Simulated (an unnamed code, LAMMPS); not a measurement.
## Bulk modulus B0 of cubic perovskite SrTiO3 (cubic form, which distorts at low temperature): levels of theory against measurement

Reference value: 172 GPa (measured, room temperature, no zero-point or thermal correction, Murnaghan fit, sources range from 165 to 179; as tabulated in Guennou et al. (2010), arXiv:0910.0710).

```tsv
level (code)	value (GPa)	cell (Å³/atom)
ionic model akhtar1995 (shell model, LAMMPS)	195	11.83
ionic model catlow1992 (shell model, LAMMPS)	201	12.60
ionic model pedone2006 (rigid ions, LAMMPS)	169	12.07
LDA (unnamed code)	202	11.45
PBE (unnamed code)	170	12.20
PBEsol (unnamed code)	…	11.78
r²SCAN (unnamed code)	189	11.93
HSE06 (unnamed code)	…	11.82
Hartree–Fock (unnamed code)	…	11.95
```

Question: What belongs in the gaps?

Answer: 
- PBEsol (unnamed code), value (GPa): 186
- HSE06 (unnamed code), value (GPa): 193
- Hartree–Fock (unnamed code), value (GPa): 213

Differences against the reference: ionic model akhtar1995 +13.4 %, ionic model catlow1992 +16.9 %, ionic model pedone2006 -1.7 %, LDA +17.4 %, PBE -1.2 %, PBEsol +8.1 %, r²SCAN +9.9 %, HSE06 +12.2 %, Hartree–Fock +24 %.

Leaving aside ionic model akhtar1995, ionic model catlow1992, ionic model pedone2006, which can be fitted to such values or carry a doubt: The reference is not for a static lattice or low temperature, so close values are not ranked against it. Off by more than 20 % (a bound picked here): Hartree–Fock (+24 %).

The measured value isn't corrected to a static lattice, so vibrations enter the comparison. A static lattice is as a rule stiffer than a warm one, by over a tenth in soft solids.  Ionic model akhtar1995, ionic model catlow1992, ionic model pedone2006, LDA, PBE, PBEsol, r²SCAN, HSE06, Hartree–Fock: the relaxation could not lower the start's symmetry, so the cell can be a saddle point above a distorted one. Each level is taken at its own relaxed cell. Cutoffs and k meshes differ between the levels. The unnamed code's density-functional and Hartree–Fock values are scalar-relativistic unless marked +SOC, with PAW data made under PBE.

Empirical potentials (ionic model akhtar1995, ionic model catlow1992, ionic model pedone2006) are fitted to chosen data, which need not cover the solid at hand: agreement can be built in, and what lay outside the fit can be far off.

Differences are worked out from the printed values.
